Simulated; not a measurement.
# CH₄ (triplet): one geometry, many settings at distance H1–H2 along a hydrogen transfer = 1.268 Å

What do other methods and options give for CH₄ (triplet) at this geometry, and how long do they take?

The runs use an electronic-structure code, Gaussian basis; the settings change from run to run.

7 further runs of the same task are left out: 5 that didn't finish, 2 set aside as unsound or not needed.

### 1 The geometry

The geometry derives from fragments relaxed apart (PBE0/def2-TZVP) and kept rigid, so it is no stationary point. A hydrogen atom is moved between rigid fragments.

5 atoms, charge 0, spin multiplicity 3.

Atoms are counted from 1 here; the program's logs count them from 0.

Bond lengths: H2–C3 1.090 Å, C3–H4 1.079 Å, C3–H5 1.079 Å. Angles: H2–C3–H4 112.6°, H2–C3–H5 112.6°, H4–C3–H5 134.8°.

### 2 BCCD on ROHF/6-31G

The input, in.yaml:

```yaml
crystal:
  periodic: [false, false, false]
  atoms:
    - {symbol: H, position_ang: [-2.193445, 0.000000, 0.000000]}
    - {symbol: H, position_ang: [-0.925445, 0.000000, 0.000000]}
    - {symbol: C, position_ang: [0.164555, 0.000000, 0.000000]}
    - {symbol: H, position_ang: [0.579023, 0.000000, 0.996161]}
    - {symbol: H, position_ang: [0.579023, 0.000000, -0.996161]}
basis:
  gaussian: {orbitals: 6-31G, fitting: {mean_field: def2-universal-jkfit}}
magnetization: {spin_polarized: false, initial_magnetization: 2}
correlation: {method: bccd, electrons: outside_noble_gas, diis_vectors: 12}
```

Command:

```sh
$ dft run in.yaml --threads 1 --pin off --events-out ev --progress --plain --max-ram 2393MiB
```

What it wrote:

```text
Functional definition: HF
  name "HF"
  cite "Fock, Z. Phys. 61, 126 (1930) doi:10.1007/BF01340294"
  parent pbe
  exchange = exact_x
  correlation = 0
147 factors; integrals over basis functions are off by at most 1.0e-1 eV
mean field evaluation 1: about -1088.0479 eV, gradient 1.2e1 eV
mean field evaluation 2: about -1088.7773 eV, gradient 2.9e0 eV
mean field evaluation 4: about -1088.8986 eV, gradient 2.9e-1 eV
mean field evaluation 8: about -1088.7773 eV, gradient 2.9e0 eV
mean field -1088.89968665 eV, -40.0163254016 hartree, gradient 1.4e-6 eV, S^2 2.000000; 0 other end points of the search recorded, 0 dependent functions left out
mean field evaluation 16: about -1089.0711 eV, gradient 1.4e-1 eV
1 core orbitals not correlated: weight in the atoms' cores, before any rotation towards them, 1.000 or more for the frozen orbitals, at most 0.000 for the correlated occupied ones
reference -1088.89968665 eV, -40.0163254016 hartree; 5, 3 occupied and 11, 13 virtual orbitals, 147 factors
second order -2.14258560 eV of doubles, -0.07963729 eV of singles
cycle   1  -2.61529978 eV  change   -3.9e-1 eV  update   4.4e-2
cycle   2  -2.76701728 eV  change   -1.5e-1 eV  update   2.0e-2
cycle   3  -2.77347399 eV  change   -6.5e-3 eV  update   6.9e-3
cycle   4  -2.77362001 eV  change   -1.5e-4 eV  update   2.4e-3
cycle   5  -2.77352982 eV  change    9.0e-5 eV  update   6.9e-4
cycle   6  -2.77367615 eV  change   -1.5e-4 eV  update   2.5e-4
cycle   7  -2.77377725 eV  change   -1.0e-4 eV  update   7.1e-5
cycle   8  -2.77376139 eV  change    1.6e-5 eV  update   2.1e-5
cycle   9  -2.77375149 eV  change    9.9e-6 eV  update   8.1e-6
Total energy: -1091.67343814 eV, -40.1182588888 hartree
```

It took 0.21 s on 1 thread of AMD EPYC 9R45, shared host.

From the report: correlation -2.7738 eV; largest double amplitude 0.04.

### 3 CCSD on UHF/6-31G

The input, in.yaml:

```yaml
crystal:
  periodic: [false, false, false]
  atoms:
    - {symbol: H, position_ang: [-2.193445, 0.000000, 0.000000]}
    - {symbol: H, position_ang: [-0.925445, 0.000000, 0.000000]}
    - {symbol: C, position_ang: [0.164555, 0.000000, 0.000000]}
    - {symbol: H, position_ang: [0.579023, 0.000000, 0.996161]}
    - {symbol: H, position_ang: [0.579023, 0.000000, -0.996161]}
basis:
  gaussian: {orbitals: 6-31G, point_charges: [{charge: 1.00, position_ang: [4.474, 0.638, 0.218]}]}
magnetization: {spin_polarized: true, initial_magnetization: 2}
hamiltonian: {pseudopotentials: {relativity: scalar}}
correlation: {method: ccsd, electrons: outside_noble_gas}
accuracy: high
output: {forces: true}
```

The command is unchanged.

What it wrote (excerpt; [...] marks lines left out):

```text
Functional definition: HF
  name "HF"
  cite "Fock, Z. Phys. 61, 126 (1930) doi:10.1007/BF01340294"
  parent pbe
[...]
400 factors; integrals over basis functions are off by at most 3.4e-9 eV
[...]
mean field -1089.47876739 eV, -40.0376062263 hartree, gradient 1.1e-8 eV, S^2 2.021778; 1 other end points of the search recorded, 0 dependent functions left out
1 core orbitals not correlated: weight in the atoms' cores, before any rotation towards them, 1.000 or more for the frozen orbitals, at most 0.000 for the correlated occupied ones
reference -1089.47876739 eV, -40.0376062263 hartree; 5, 3 occupied and 11, 13 virtual orbitals, 400 factors
second order -2.08960080 eV of doubles, -0.00000000 eV of singles
cycle   1  -2.43282075 eV  change   -3.4e-1 eV  update   3.9e-2
[...]
cycle  20  -2.59962398 eV  change   5.5e-10 eV  update  4.1e-10
[...]
Total energy: -1092.07839137 eV, -40.1331406455 hartree
Relativity: scalar
Atom 0 at    -2.193445     0.000000     0.000000 Å, force    -1.077035    -0.001242    -0.000179 eV/Å
Atom 1 at    -0.925445     0.000000     0.000000 Å, force    -0.119324    -0.005918     0.005716 eV/Å
Atom 2 at     0.164555     0.000000     0.000000 Å, force    -0.565118     0.052295    -0.010962 eV/Å
Atom 3 at     0.579023     0.000000     0.996161 Å, force     0.890709    -0.022101     0.045998 eV/Å
Atom 4 at     0.579023     0.000000    -0.996161 Å, force     0.898358    -0.020910    -0.037987 eV/Å
Dipole moment:    -0.044580    -0.004820    -0.005361 e Å
```

Run time: 0.27 s. Hardware: 1 thread of AMD EPYC 9R45, shared host.

From the report: ⟨S²⟩ of the determinant 2.022 (pure triplet: 2.00); correlation -2.5996 eV; T1 0.008; largest double amplitude 0.04.

### 4 MP2 on ROHF/def2-SVPD

The input, in.yaml:

```yaml
crystal:
  periodic: [false, false, false]
  atoms:
    - {symbol: H, position_ang: [-2.193445, 0.000000, 0.000000]}
    - {symbol: H, position_ang: [-0.925445, 0.000000, 0.000000]}
    - {symbol: C, position_ang: [0.164555, 0.000000, 0.000000]}
    - {symbol: H, position_ang: [0.579023, 0.000000, 0.996161]}
    - {symbol: H, position_ang: [0.579023, 0.000000, -0.996161]}
basis:
  gaussian: {orbitals: def2-SVPD}
magnetization: {spin_polarized: false, initial_magnetization: 2}
correlation: {method: mp2, electrons: outside_noble_gas}
```

Launched as before.

What it wrote:

```text
Functional definition: HF
  name "HF"
  cite "Fock, Z. Phys. 61, 126 (1930) doi:10.1007/BF01340294"
  parent pbe
  exchange = exact_x
  correlation = 0
518 factors; integrals over basis functions are off by at most 1.2e-3 eV
mean field evaluation 1: about -1087.5490 eV, gradient 1.3e1 eV
mean field evaluation 2: about -1087.5484 eV, gradient 1.3e1 eV
mean field evaluation 4: about -1088.5434 eV, gradient 1.8e0 eV
mean field evaluation 8: about -1088.5674 eV, gradient 5.4e-5 eV
mean field -1088.56740533 eV, -40.0041142884 hartree, gradient 1.2e-6 eV, S^2 2.000000; 0 other end points of the search recorded, 0 dependent functions left out
mean field evaluation 16: about -1088.7171 eV, gradient 1.6e0 eV
1 core orbitals not correlated: weight in the atoms' cores, before any rotation towards them, 1.000 or more for the frozen orbitals, at most 0.000 for the correlated occupied ones
reference -1088.56740533 eV, -40.0041142884 hartree; 5, 3 occupied and 46, 48 virtual orbitals, 518 factors
second order -3.83227765 eV of doubles, -0.10037180 eV of singles
Total energy: -1092.50005478 eV, -40.1486364902 hartree
```

It took 0.15 s on 1 thread of AMD EPYC 9R45, shared host.

### 5 MP2 on UHF/def2-SVPD

Changes to in.yaml since step 4:

```diff
@@ -10,3 +10,4 @@
   gaussian: {orbitals: def2-SVPD}
-magnetization: {spin_polarized: false, initial_magnetization: 2}
+magnetization: {spin_polarized: true, initial_magnetization: 2}
 correlation: {method: mp2, electrons: outside_noble_gas}
+output: {forces: true}
```

The command is unchanged.

What it wrote (excerpt; [...] marks lines left out):

```text
Functional definition: HF
  name "HF"
  cite "Fock, Z. Phys. 61, 126 (1930) doi:10.1007/BF01340294"
  parent pbe
[...]
518 factors; integrals over basis functions are off by at most 1.2e-3 eV
[...]
mean field -1088.75632571 eV, -40.0110569843 hartree, gradient 1.2e-6 eV, S^2 2.021012; 0 other end points of the search recorded, 0 dependent functions left out
1 core orbitals not correlated: weight in the atoms' cores, before any rotation towards them, 1.000 or more for the frozen orbitals, at most 0.000 for the correlated occupied ones
reference -1088.75632571 eV, -40.0110569843 hartree; 5, 3 occupied and 46, 48 virtual orbitals, 518 factors
second order -3.74528605 eV of doubles, -0.00000000 eV of singles
[...]
Total energy: -1092.50161176 eV, -40.1486937079 hartree
Atom 0 at    -2.193445     0.000000     0.000000 Å, force    -0.934173     0.000000     0.000000 eV/Å
Atom 1 at    -0.925445     0.000000     0.000000 Å, force    -0.078316     0.000000     0.000000 eV/Å
Atom 2 at     0.164555     0.000000     0.000000 Å, force    -0.701745    -0.000000     0.000000 eV/Å
Atom 3 at     0.579023     0.000000     0.996161 Å, force     0.857117     0.000000    -0.119163 eV/Å
Atom 4 at     0.579023     0.000000    -0.996161 Å, force     0.857117    -0.000000     0.119163 eV/Å
Dipole moment:     0.063167     0.000000     0.000000 e Å
```

It took 0.24 s on 1 thread of AMD EPYC 9R45, shared host.

From the report: ⟨S²⟩ of the determinant 2.021 (pure triplet: 2.00).

### 6 CASCI(8,5)/6-31G

Changes to in.yaml since step 5:

```diff
@@ -9,5 +9,4 @@
 basis:
-  gaussian: {orbitals: def2-SVPD}
-magnetization: {spin_polarized: true, initial_magnetization: 2}
-correlation: {method: mp2, electrons: outside_noble_gas}
-output: {forces: true}
+  gaussian: {orbitals: 6-31G}
+magnetization: {spin_polarized: false, initial_magnetization: 2}
+correlation: {active_space: {window: {electrons: 8, orbitals: 5}, fixed_orbitals: true}}
```

Launched as before.

What it wrote:

```text
Functional definition: HF
  name "HF"
  cite "Fock, Z. Phys. 61, 126 (1930) doi:10.1007/BF01340294"
  parent pbe
  exchange = exact_x
  correlation = 0
255 factors; integrals over basis functions are off by at most 3.8e-4 eV
mean field evaluation 1: about -1088.0497 eV, gradient 1.2e1 eV
mean field evaluation 2: about -1088.0479 eV, gradient 1.2e1 eV
mean field evaluation 4: about -1088.8863 eV, gradient 1.4e0 eV
mean field evaluation 8: about -1088.8998 eV, gradient 2.0e-5 eV
mean field -1088.89978513 eV, -40.0163290208 hartree, gradient 1.3e-6 eV, S^2 2.000000; 0 other end points of the search recorded, 0 dependent functions left out
reference -1088.89978513 eV, -40.0163290208 hartree; 6, 4 occupied and 11, 13 virtual orbitals, 255 factors
state -1088.89978513 eV, -40.0163290208 hartree
Total energy: -1088.89978513 eV, -40.0163290208 hartree
```

It took 0.06 s on 1 thread of AMD EPYC 9R45, shared host.

From the report: 6 determinants; active occupations 2.00, 2.00, 2.00, 1.00, 1.00. With so small a space the active step adds no correlation: the energy is the mean field's.

### 7 BCCD(T)/cc-pVDZ

Changes to in.yaml since step 6:

```diff
@@ -9,4 +9,6 @@
 basis:
-  gaussian: {orbitals: 6-31G}
-magnetization: {spin_polarized: false, initial_magnetization: 2}
-correlation: {active_space: {window: {electrons: 8, orbitals: 5}, fixed_orbitals: true}}
+  gaussian: {orbitals: cc-pVDZ}
+magnetization: {spin_polarized: true, initial_magnetization: 2}
+hamiltonian: {xc: {name: PBE}}
+correlation: {method: bccd_t, electrons: outside_noble_gas}
+scf: {lower_state_search: full}
```

Same command.

What it wrote (excerpt; [...] marks lines left out):

```text
Functional definition: PBE
  name "PBE"
  cite "Perdew, Burke & Ernzerhof, Phys. Rev. Lett. 77, 3865 (1996) doi:10.1103/PhysRevLett.77.3865"
  parent pbe
[...]
305 factors; integrals over basis functions are off by at most 1.4e-3 eV
[...]
mean field -1095.47312488 eV, -40.2578948009 hartree, gradient 1.3e-6 eV, S^2 2.005957; 6 other end points of the search recorded, 0 dependent functions left out
1 core orbitals not correlated: weight in the atoms' cores, before any rotation towards them, 1.000 or more for the frozen orbitals, at most 0.000 for the correlated occupied ones
reference -1089.34627569 eV, -40.0327372463 hartree; 5, 3 occupied and 28, 30 virtual orbitals, 305 factors
second order -3.70061493 eV of doubles, -0.13794016 eV of singles
cycle   1  -4.26933806 eV  change   -4.3e-1 eV  update   3.9e-2
[...]
cycle   9  -4.41290801 eV  change    1.9e-6 eV  update   4.7e-6
perturbative correction -0.08066282 eV, -0.0029643041 hartree
Total energy: -1093.83984652 eV, -40.1978729284 hartree
```

It took 1.1 s on 1 thread of AMD EPYC 9R45, shared host.

From the report: ⟨S²⟩ of the determinant 2.006 (pure triplet: 2.00); correlation -4.4936 eV; largest double amplitude 0.04.

### 8 BCCD(T) on UHF/def2-SVP

Changes to in.yaml since step 7:

```diff
@@ -9,6 +9,5 @@
 basis:
-  gaussian: {orbitals: cc-pVDZ}
+  gaussian: {orbitals: def2-SVP}
 magnetization: {spin_polarized: true, initial_magnetization: 2}
-hamiltonian: {xc: {name: PBE}}
-correlation: {method: bccd_t, electrons: outside_noble_gas}
-scf: {lower_state_search: full}
+correlation: {method: bccd_t, electrons: outside_noble_gas, diis_vectors: 12}
+output: {forces: true}
```

The command is unchanged.

What it wrote (excerpt; [...] marks lines left out):

```text
Functional definition: HF
  name "HF"
  cite "Fock, Z. Phys. 61, 126 (1930) doi:10.1007/BF01340294"
  parent pbe
[...]
357 factors; integrals over basis functions are off by at most 1.4e-3 eV
[...]
mean field -1088.72459905 eV, -40.0098910509 hartree, gradient 1.8e-6 eV, S^2 2.020833; 0 other end points of the search recorded, 0 dependent functions left out
1 core orbitals not correlated: weight in the atoms' cores, before any rotation towards them, 1.000 or more for the frozen orbitals, at most 0.000 for the correlated occupied ones
reference -1088.72459905 eV, -40.0098910509 hartree; 5, 3 occupied and 28, 30 virtual orbitals, 357 factors
second order -3.54832384 eV of doubles, -0.00000000 eV of singles
cycle   1  -4.01912298 eV  change   -4.7e-1 eV  update   4.1e-2
[...]
cycle  10  -4.18049978 eV  change    2.8e-7 eV  update   2.9e-6
perturbative correction -0.08184703 eV, -0.0030078228 hartree
[...]
Total energy: -1092.98694586 eV, -40.1665294071 hartree
Atom 0 at    -2.193445     0.000000     0.000000 Å, force    -0.827131    -0.000000     0.000000 eV/Å
Atom 1 at    -0.925445     0.000000     0.000000 Å, force    -0.446336    -0.000000     0.000000 eV/Å
Atom 2 at     0.164555     0.000000     0.000000 Å, force    -0.579005     0.000000     0.000000 eV/Å
Atom 3 at     0.579023     0.000000     0.996161 Å, force     0.926236    -0.000000     0.071677 eV/Å
Atom 4 at     0.579023     0.000000    -0.996161 Å, force     0.926236    -0.000000    -0.071677 eV/Å
Dipole moment:     0.068153     0.000000     0.000000 e Å
```

Run time: 0.87 s. Hardware: 1 thread of AMD EPYC 9R45, shared host.

From the report: ⟨S²⟩ of the determinant 2.021 (pure triplet: 2.00); correlation -4.2623 eV; largest double amplitude 0.03.

### 9 CCSDT(Q) on UHF/def2-mTZVP

Changes to in.yaml since step 8:

```diff
@@ -9,5 +9,6 @@
 basis:
-  gaussian: {orbitals: def2-SVP}
+  gaussian: {orbitals: def2-mTZVP}
 magnetization: {spin_polarized: true, initial_magnetization: 2}
-correlation: {method: bccd_t, electrons: outside_noble_gas, diis_vectors: 12}
-output: {forces: true}
+correlation: {method: ccsdt_q, electrons: valence}
+accuracy: high
+scf: {omitted_lower_state_checks: [cluster_reference]}
```

Launched as before.

What it wrote (excerpt; [...] marks lines left out):

```text
Functional definition: HF
  name "HF"
  cite "Fock, Z. Phys. 61, 126 (1930) doi:10.1007/BF01340294"
  parent pbe
[...]
601 factors; integrals over basis functions are off by at most 3.5e-9 eV
[...]
mean field -1089.74214046 eV, -40.0472850082 hartree, gradient 1.7e-8 eV, S^2 2.022436; 0 other end points of the search recorded, 0 dependent functions left out
1 core orbitals not correlated: weight in the atoms' cores, before any rotation towards them, 1.000 or more for the frozen orbitals, at most 0.000 for the correlated occupied ones
reference -1089.74214046 eV, -40.0472850082 hartree; 5, 3 occupied and 25, 27 virtual orbitals, 601 factors
second order -3.19027628 eV of doubles, -0.00000000 eV of singles
cycle   1  -3.58344632 eV  change   -3.9e-1 eV  update   4.9e-2
[...]
cycle  22  -3.85974465 eV  change  -4.1e-10 eV  update  6.5e-10
perturbative correction -0.00142040 eV, -0.0000521987 hartree
Total energy: -1093.60330551 eV, -40.1891802064 hartree
Checks for a lower state left out: cluster_reference
```

Run time: 3.8 s. Hardware: 1 thread of AMD EPYC 9R45, shared host.

From the report: ⟨S²⟩ of the determinant 2.022 (pure triplet: 2.00); correlation -3.8612 eV; T1 0.011; largest double amplitude 0.04.

### 10 The runs in one table

Where basis and cores are those of an earlier FCI/6-31G run (-1091.7149 eV), and the state is the same kind, the miss against it is given.

```tsv
level	correlated	functions	energy (eV)	from FCI (meV)	time
BCCD on ROHF/6-31G	outside noble gas	17	-1091.6734	41.4	0.21 s
CCSD on UHF/6-31G (beside a point charge, relativity set)	outside noble gas	17	-1092.0784		0.27 s
MP2 on ROHF/def2-SVPD	outside noble gas	52	-1092.5001		0.15 s
MP2 on UHF/def2-SVPD	outside noble gas	52	-1092.5016		0.24 s
CASCI(8,5)/6-31G		17	-1088.8998	2815.1	0.06 s
BCCD(T)/cc-pVDZ (on PBE orbitals)	outside noble gas	34	-1093.8398		1.1 s
BCCD(T) on UHF/def2-SVP	outside noble gas	34	-1092.9869		0.87 s
CCSDT(Q) on UHF/def2-mTZVP	valence	31	-1093.6033		3.8 s
```

### 11 What came out

```
quantity                              value
    runs                                  8
quickest           CASCI(8,5)/6-31G, 0.06 s
 slowest  CCSDT(Q) on UHF/def2-mTZVP, 3.8 s
```

In words: Total energies in different bases, with other cores or another treatment of relativity can't be set against each other. CCSDT(Q) on UHF/def2-mTZVP took 64 times as long as CASCI(8,5)/6-31G; the jobs differ in more than the method. Hartree-Fock, CASSCF and CASCI lack dynamic correlation by design.
